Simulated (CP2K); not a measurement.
# PBE/TZV2P-MOLOPT-PBE-GTH (core potential) run of CH4O (methanol)

Aim: the vertical ionisation energy of CH4O (methanol) at PBE/TZV2P-MOLOPT-PBE-GTH (core potential), from 2 runs. 

Program for the calculation: CP2K 2026.2.

2 further runs of the same task are left out: 2 set aside as unsound or not needed.

**The experiment to reproduce.**

From NIST CCCBDB, for the gas: vertical ionisation energy 10.96 eV; dipole moment 1.7 D.

How close the calculation comes is told below.

## 1. The structure to begin with

CH4O: 6 atoms, total charge 0, spin state singlet. As SMILES, `CO`. Geometry: relaxed at PBE0-D4/def2-TZVP.

Bond lengths: C1–O2 1.409 Å, C1–H3 1.090 Å, C1–H4 1.097 Å, C1–H5 1.097 Å, O2–H6 0.959 Å. Angles: C1–O2–H6 108.5°, O2–C1–H3 107.0°, O2–C1–H4 112.4°, O2–C1–H5 112.4°, H3–C1–H4 108.1°, H3–C1–H5 108.1°, H4–C1–H5 108.6°.

## 2. A single-point energy at PBE/TZV2P-MOLOPT-PBE-GTH (core potential)

molecule.xyz reads:

```xyz
6

C     -0.088400    -0.207400    -0.275700
O     -0.165000     0.316500     1.030100
H     -0.864700    -0.968400    -0.360900
H      0.878800    -0.683600    -0.479200
H     -0.272700     0.554400    -1.043400
H      0.512100     0.988500     1.129100
```

molecule.inp reads:

```
&GLOBAL
  PROJECT_NAME molecule
  RUN_TYPE ENERGY
  PRINT_LEVEL MEDIUM
&END GLOBAL

&FORCE_EVAL
  METHOD Quickstep
  &DFT
    BASIS_SET_FILE_NAME BASIS_MOLOPT_UZH
    POTENTIAL_FILE_NAME POTENTIAL_UZH
    ! Quickstep
    &QS
      METHOD GPW
      EPS_DEFAULT 1.0E-10
    &END QS
    ! plane-wave cutoff in Ry
    &MGRID
      CUTOFF 400
      REL_CUTOFF 50
      NGRIDS 4
    &END MGRID
    &POISSON
      PERIODIC NONE
      POISSON_SOLVER MULTIPOLE
    &END POISSON
    ! self-consistent field
    &SCF
      SCF_GUESS ATOMIC
      EPS_SCF 1.0E-06
      MAX_SCF 150
      ADDED_MOS 5
      &DIAGONALIZATION
        ALGORITHM STANDARD
      &END DIAGONALIZATION
      &MIXING
        METHOD DIRECT_P_MIXING
        ALPHA 0.4
      &END MIXING
    &END SCF
    ! exchange and correlation
    &XC
      &XC_FUNCTIONAL PBE
      &END XC_FUNCTIONAL
    &END XC
    ! extra output
    &PRINT
      &MOMENTS
        PERIODIC F
        REFERENCE COM
        MAX_MOMENT 1
      &END MOMENTS
      &MO ON
        ENERGIES T
        OCCUPATION_NUMBERS T
        NDIGITS 6
        &EACH
          QS_SCF 0
        &END EACH
        ADD_LAST NUMERIC
      &END MO
      &HIRSHFELD OFF
      &END HIRSHFELD
    &END PRINT
  &END DFT
  ! atoms, cell and kinds
  &SUBSYS
    &CELL
      ABC 8.7 9 9.2
      PERIODIC NONE
    &END CELL
    &TOPOLOGY
      COORD_FILE_NAME molecule.xyz
      COORD_FILE_FORMAT XYZ
      &CENTER_COORDINATES
      &END CENTER_COORDINATES
    &END TOPOLOGY
    &KIND C
      BASIS_SET TZV2P-MOLOPT-PBE-GTH-q4
      POTENTIAL GTH-PBE-q4
    &END KIND
    &KIND O
      BASIS_SET TZV2P-MOLOPT-PBE-GTH-q6
      POTENTIAL GTH-PBE-q6
    &END KIND
    &KIND H
      BASIS_SET TZV2P-MOLOPT-PBE-GTH-q1
      POTENTIAL GTH-PBE-q1
    &END KIND
  &END SUBSYS
&END FORCE_EVAL
```

The run is started by

```console
$ OMP_NUM_THREADS=1 cp2k.psmp molecule.inp > molecule.out
```

The log of the run:

```text
CP2K| version string:                                       CP2K version 2026.2
[...]
 GLOBAL| Method name                                                        CP2K
[...]
 GLOBAL| Run type                                                         ENERGY
[...]
 DFT| Spin restricted Kohn-Sham (RKS) calculation                            RKS
 DFT| Multiplicity                                                             1
[...]
 DFT| Charge                                                                   0
[...]
 FUNCTIONAL| PBE:
 QS| Method:                                                                 GPW
[...]
 QS| Density cutoff [a.u.]:                                                200.0
[...]
 QS| Relative density cutoff [a.u.]:                                        25.0
[...]
                             - Atoms:                                          6
[...]
                             - Spherical basis functions:                    114
[...]
 Number of electrons:                                                         14
[...]
     1 P_Mix/Diag. 0.40E+00    0.9     0.77504160       -23.7966827835 -2.38E+01
[...]
    12 DIIS/Diag.  0.64E-06    0.9     0.00000043       -24.0818126872 -3.23E-11
  *** SCF run converged in    12 steps ***
[...]
  Overlap energy of the core charge distribution:               0.00000088333434
  Self energy of the core charge distribution:                -60.49859656694942
  Core Hamiltonian energy:                                     18.13999991126800
  Hartree energy:                                              24.98229542598989
  Exchange-correlation energy:                                 -6.70551234079779
  Total energy:                                               -24.08181268715498
[...]
                     Mulliken Population Analysis
 #  Atom  Element  Kind  Atomic population                           Net charge
       1     C        1          3.661146                              0.338854
       2     O        2          6.388661                             -0.388661
       3     H        3          0.984536                              0.015464
       4     H        3          1.021895                             -0.021895
       5     H        3          1.021804                             -0.021804
       6     H        3          0.921957                              0.078043
 # Total charge                             14.000000                 -0.000000
[...]
  Dipole moment [Debye]
    X=  0.1052987E+01 Y=  0.4880683E+00 Z= -0.1065022E+01  Total=      1.5752034
 ENERGY| Total FORCE_EVAL ( QS ) energy [hartree]            -24.081812687154976
[...]
```

It took 12 s on 1 thread of Arm Neoverse V1, shared host; peak memory 0.66 GiB.

## 3. The doublet cation, same level

mol.inp reads:

```
&global
  project_name mol
  run_type ENERGY
  print_level MEDIUM
&end global

&force_eval
  method QUICKSTEP
  &dft
    basis_set_file_name BASIS_MOLOPT_UZH
    potential_file_name POTENTIAL_UZH
    charge 1
    multiplicity 2
    uks T
    # Quickstep
    &qs
      method GPW
      eps_default 1.0E-10
    &end qs
    # real-space grids
    &mgrid
      cutoff 400
      rel_cutoff 50
      ngrids 4
    &end mgrid
    # no periodic images
    &poisson
      periodic NONE
      poisson_solver MULTIPOLE
    &end poisson
    # SCF settings
    &scf
      scf_guess ATOMIC
      eps_scf 1.0E-06
      max_scf 50
      &ot
        minimizer DIIS
        preconditioner FULL_SINGLE_INVERSE
      &end ot
      &outer_scf
        eps_scf 1.0E-06
        max_scf 10
      &end outer_scf
    &end scf
    &xc
      &xc_functional PBE
      &end xc_functional
    &end xc
    &print
      &moments
        periodic F
        reference COM
        max_moment 1
      &end moments
      &mo_cubes
        nlumo 5
        nhomo -1
        write_cube F
      &end mo_cubes
      &hirshfeld OFF
      &end hirshfeld
    &end print
  &end dft
  # structure
  &subsys
    # box in angstrom
    &cell
      abc 8.7 9 9.2
      periodic NONE
    &end cell
    &coord
      C     -0.088400    -0.207400    -0.275700
      O     -0.165000     0.316500     1.030100
      H     -0.864700    -0.968400    -0.360900
      H      0.878800    -0.683600    -0.479200
      H     -0.272700     0.554400    -1.043400
      H      0.512100     0.988500     1.129100
    &end coord
    &topology
      &center_coordinates
      &end center_coordinates
    &end topology
    &kind C
      basis_set TZV2P-MOLOPT-PBE-GTH-q4
      potential GTH-PBE-q4
    &end kind
    &kind O
      basis_set TZV2P-MOLOPT-PBE-GTH-q6
      potential GTH-PBE-q6
    &end kind
    &kind H
      basis_set TZV2P-MOLOPT-PBE-GTH-q1
      potential GTH-PBE-q1
    &end kind
  &end subsys
&end force_eval
```

The run is started by

```console
$ OMP_NUM_THREADS=1 cp2k.psmp -i mol.inp -o mol.out
```

The log of the run:

```text
CP2K| version string:                                       CP2K version 2026.2
[...]
 GLOBAL| Method name                                                        CP2K
[...]
 GLOBAL| Run type                                                         ENERGY
[...]
 DFT| Spin unrestricted (spin-polarized) Kohn-Sham calculation               UKS
 DFT| Multiplicity                                                             2
[...]
 DFT| Charge                                                                   1
[...]
 FUNCTIONAL| PBE:
 QS| Method:                                                                 GPW
[...]
 QS| Density cutoff [a.u.]:                                                200.0
[...]
 QS| Relative density cutoff [a.u.]:                                        25.0
[...]
                             - Atoms:                                          6
[...]
                             - Spherical basis functions:                    114
[...]
 Number of electrons:                                                          7
[...]
     1 OT DIIS     0.80E-01    1.5     0.07499284       -21.6371814289 -2.16E+01
[...]
     4 OT DIIS     0.80E-01    1.5     0.00000088       -23.6921836150 -1.21E-09
  *** SCF run converged in     4 steps ***
[...]
  Overlap energy of the core charge distribution:               0.00000088333434
  Self energy of the core charge distribution:                -60.49859656694942
  Core Hamiltonian energy:                                     17.69172048323902
  Hartree energy:                                              25.46027974795111
  Exchange-correlation energy:                                 -6.34558816257128
  Total energy:                                               -23.69218361499622
[...]
                     Mulliken Population Analysis
 #  Atom  Element  Kind  Atomic population (alpha,beta) Net charge  Spin moment
       1     C        1         1.832618     1.762993     0.404390     0.069625
       2     O        2         3.319764     2.640345     0.039891     0.679419
       3     H        3         0.441158     0.446147     0.112695    -0.004989
       4     H        3         0.499120     0.367758     0.133122     0.131363
       5     H        3         0.499203     0.367183     0.133614     0.132020
       6     H        3         0.408137     0.415575     0.176288    -0.007438
 # Total charge and spin        7.000000     6.000000     1.000000     1.000000
[...]
  Dipole moment [Debye]
    X=  0.1484837E+01 Y=  0.7004025E+00 Z= -0.1483772E+01  Total=      2.2128906
[...]
 HOMO - LUMO gap [eV] :    1.668046
 ENERGY| Total FORCE_EVAL ( QS ) energy [hartree]            -23.692183614996217
[...]
```

Wall time 86 s (1 thread of Arm Neoverse V1, shared host); peak memory 0.84 GiB.

## 4. Summary of results

Level: PBE/TZV2P-MOLOPT-PBE-GTH (core potential).

| quantity | value |
| --- | --- |
| singlet CH4O: total energy | -24.08181 Eh |
| singlet CH4O: dipole moment | 1.58 D |
| singlet CH4O: HOMO energy | -6.23 eV |
| singlet CH4O: LUMO energy | 0.50 eV |
| singlet CH4O: HOMO–LUMO gap | 6.73 eV |
| doublet cation: total energy | -23.69218 Eh |
| doublet cation: HOMO energy (highest over α and β) | -16.58 eV |
| doublet cation: LUMO energy (lowest over α and β) | -14.91 eV |
| doublet cation: ⟨S²⟩ | 0.753 |
| vertical ionisation energy (to the doublet cation) | 10.602 eV |

**Reading.** The vertical ionisation energy comes to 10.60 eV (244 kcal/mol). −ε(HOMO) before ionisation, 6.23 eV, is 4.38 eV below this ionisation energy. The measured vertical value is 10.96 eV (NIST CCCBDB): this level is 0.36 eV (3 %) too low. At PBE/TZV2P-MOLOPT-PBE-GTH: The measured dipole moment is 1.70 D (NIST CCCBDB); the computed value is 0.12 D (7 %) too low.
